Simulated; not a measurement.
# B₂H₂ (triplet): inputs that go wrong at distance B1–B2 = 2.173 Å

3 inputs are run for B₂H₂ (triplet) as typed; the log has to tell whether the result can be used and what must change.

Program: an electronic-structure code, Gaussian basis. Level of theory: the settings change from run to run. These are calculated values, not measurements.

11 further runs of the same task are left out: 10 that didn't finish, 1 set aside as unsound or not needed.

## Step 1: What is computed

The geometry derives from a PBE0/def2-TZVP stationary point (not a proven minimum). One bond is set to the value named and the two fragments are kept rigid.

4 atoms, charge 0, spin multiplicity 3.

Atoms are counted from 1 here; the program's logs count them from 0.

Bond lengths: B1–H3 1.197 Å, B1–H4 1.197 Å. Angles: H3–B1–H4 122.2°.

Geometry (Å):

```xyz
4

B     0.00000    0.00000    0.94452
B     0.00000    0.00000   -1.22848
H     0.00000    1.04787    1.52288
H     0.00000   -1.04787    1.52288
```

## Step 2: Input 1

File in.yaml:

```yaml
crystal:
  periodic: [false, false, false]
  atoms:
    - {symbol: B, position_ang: [0.000000, 0.000000, 0.944518]}
    - {symbol: B, position_ang: [0.000000, 0.000000, -1.228482]}
    - {symbol: H, position_ang: [0.000000, 1.047868, 1.522880]}
    - {symbol: H, position_ang: [0.000000, -1.047868, 1.522880]}
basis:
  gaussian: {orbitals: cc-pVDZ}
magnetization: {spin_polarized: false, initial_magnetization: 2}
correlation: {method: afqmc, electrons: outside_noble_gas}
output: {forces: true}
```

The run is started by

```console
$ dft run in.yaml --threads 1 --pin off --events-out ev --progress --plain --max-ram 2393MiB
```

What it wrote:

```text
Error: YAML parse error: error: line 11 column 23: unknown variant `afqmc`, expected one of mp2, rpa, ccsd, ccsd_t, bccd, bccd_t, ccsdt, ccsdt_q, ccsdt_q_b, ccsdtq, fci, sc_nevpt2, fic_nevpt4_sd, fic_mrcisd_q, fic_mrcisd_q_relaxed
  --> <input>:11:23
   |
 9 |   gaussian: {orbitals: cc-pVDZ}
10 | magnetization: {spin_polarized: false, initial_magnetization: 2}
11 | correlation: {method: afqmc, electrons: outside_noble_gas}
   |                       ^ unknown variant `afqmc`, expected one of mp2, rpa, ccsd, ccsd_t, bccd, bccd_t, ccsdt, ccsdt_q, ccsdt_q_b, ccsdtq, fci, sc_nevpt2, fic_nevpt4_sd, fic_mrcisd_q, fic_mrcisd_q_relaxed
12 | output: {forces: true}
   |
```

It took 0.03 s on 1 thread of Arm Neoverse V1, shared host.

Diagnosis: The run was refused. The method's name isn't one that the program knows. Cure: name one from the list in the message.

## Step 3: Input 2

File in.yaml:

```yaml
crystal:
  periodic: [false, false, false]
  atoms:
    - {symbol: B, position_ang: [0.000000, 0.000000, 0.944518]}
    - {symbol: B, position_ang: [0.000000, 0.000000, -1.228482]}
    - {symbol: H, position_ang: [0.000000, 1.047868, 1.522880]}
    - {symbol: H, position_ang: [0.000000, -1.047868, 1.522880]}
basis:
  gaussian: {orbitals: def2-mTZVP}
magnetization: {spin_polarized: false, initial_magnetization: 2}
correlation: {active_space: {ras: {orbitals: [3, 2, 37], electrons: 5, max_holes: 2, max_particles: 2}, fixed_orbitals: true}}
```

Same command.

What it wrote:

```text
Functional definition: HF
  name "HF"
  cite "Fock, Z. Phys. 61, 126 (1930) doi:10.1007/BF01340294"
  parent pbe
  exchange = exact_x
  correlation = 0
420 factors; integrals over basis functions are off by at most 9.8e-4 eV
mean field evaluation 1: about -1367.3771 eV, gradient 1.3e1 eV
mean field evaluation 2: about -1367.3818 eV, gradient 1.3e1 eV
mean field evaluation 4: about -1369.1907 eV, gradient 2.6e0 eV
mean field evaluation 8: about -1369.6761 eV, gradient 5.4e-1 eV
mean field evaluation 16: about -1369.3269 eV, gradient 1.7e0 eV
mean field evaluation 32: about -1369.6846 eV, gradient 2.1e-1 eV
mean field -1369.68971673 eV, -50.3351686808 hartree, gradient 7.4e-6 eV, S^2 2.000000; 6 other end points of the search recorded, 0 dependent functions left out
reference -1369.68971673 eV, -50.3351686808 hartree; 7, 5 occupied and 37, 39 virtual orbitals, 420 factors
Error: 5 electrons in 42 orbitals form no window around the highest filled level of the reference
```

Run time: 0.36 s. Hardware: 1 thread of Arm Neoverse V1, shared host.

**Diagnosis.** The run stopped with an error. The electron count of the restricted space is wrong. Fix: count the correlated electrons again.

## Step 4: Input 3

File in.yaml:

```yaml
crystal:
  periodic: [false, false, false]
  atoms:
    - {symbol: B, position_ang: [0.000000, 0.000000, 0.944518]}
    - {symbol: B, position_ang: [0.000000, 0.000000, -1.228482]}
    - {symbol: H, position_ang: [0.000000, 1.047868, 1.522880]}
    - {symbol: H, position_ang: [0.000000, -1.047868, 1.522880]}
basis:
  gaussian: {orbitals: def2-SVP}
magnetization: {spin_polarized: false, initial_magnetization: 3}
correlation: {method: sc_nevpt2, electrons: outside_noble_gas, active_space: {window: {electrons: 4, orbitals: 6}, states: [{multiplicity: 3, weights: [0.5, 1]}, {multiplicity: 5, weights: [1]}], root: 0}}
```

Launched as before.

What it wrote:

```text
Error: a molecule whose nuclei and cores have a total charge of 12 cannot have a net charge of 0 together with 3 unpaired electrons
```

It took 0.03 s on 1 thread of Arm Neoverse V1, shared host.

Diagnosis: The run was refused. The number of unpaired electrons doesn't fit the electron count. To mend it, make charge and initial_magnetization agree.

## Step 5: Summary

| input | level | ended | cause | time |
| --- | --- | --- | --- | --- |
| 1 | 'afqmc'/cc-pVDZ | refused | the method's name isn't one that the program knows | 0.03 s |
| 2 | CISD/def2-mTZVP | stopped by an error | the electron count of the restricted space is wrong | 0.36 s |
| 3 | NEVPT2(4,6)/def2-SVP | refused | the number of unpaired electrons doesn't fit the electron count | 0.03 s |

2 refused, 1 stopped by an error.
